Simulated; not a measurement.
Os (hcp (Mg type)): measured values beside static-lattice DFT from the program (plane waves, PAW), each functional on its own relaxed cell.

Basis and source of the measured values:
- V: static lattice; 0 K; as given in K. Lejaeghere, V. Van Speybroeck, G. Van Oost et al., Critical reviews in solid state and materials sciences (2013), arXiv:1204.2733
- B₀: static lattice; 0 K; zero-point energy and finite temperature contributions removed; as given in Vázquez-Parga, Fernández-Martínez, Viñes, J. Chem. Theory Comput. (2023), doi:10.1021/acs.jctc.3c00612
- C11, C12, C13, C33, C44: 0 K or low temperature; 0 K; as given in Zhong-Li Liu, Ya-Dong Wei, Xiao-Dong Xu et al., Computational Materials Science (2023), arXiv:2002.00005

| quantity | measured | LDA | PBE | PBEsol |
|---|---|---|---|---|
| V (Å³/atom) | 13.85 | 13.70 | 14.28 | 13.89 |
| B₀ (GPa) | 425 | 448 | 397 | 431 |
| C11 (GPa) | 763 | 816 | – | 792 |
| C12 (GPa) | 228 | 253 | – | 241 |
| C13 (GPa) | 218 | 248 | – | 235 |
| C33 (GPa) | 843 | 914 | – | 888 |
| C44 (GPa) | 269 | 283 | – | 276 |

Errors where the measurement is reduced to the static lattice: V: LDA -1.1 %, PBE 3.1 %, PBEsol 0.3 %; B₀: LDA 5.4 %, PBE -6.5 %, PBEsol 1.6 %.

Where the basis is not the static lattice, differences also hold thermal and zero-point effects, which the calculations leave out.

All cells were relaxed under the symmetry of their starts (and spin orders); stability against distortions was not tested throughout. Rows with no word on spin ran without spin polarisation. Scalar-relativistic: spin–orbit coupling is off unless named, which matters more the heavier the elements.

Potentials: the earlier of the program's two PAW sets. The files were generated under PBE; for other functionals the program regenerates the frozen cores, and for LDA and PBEsol the local potential too.

The program is a plane-wave DFT code.
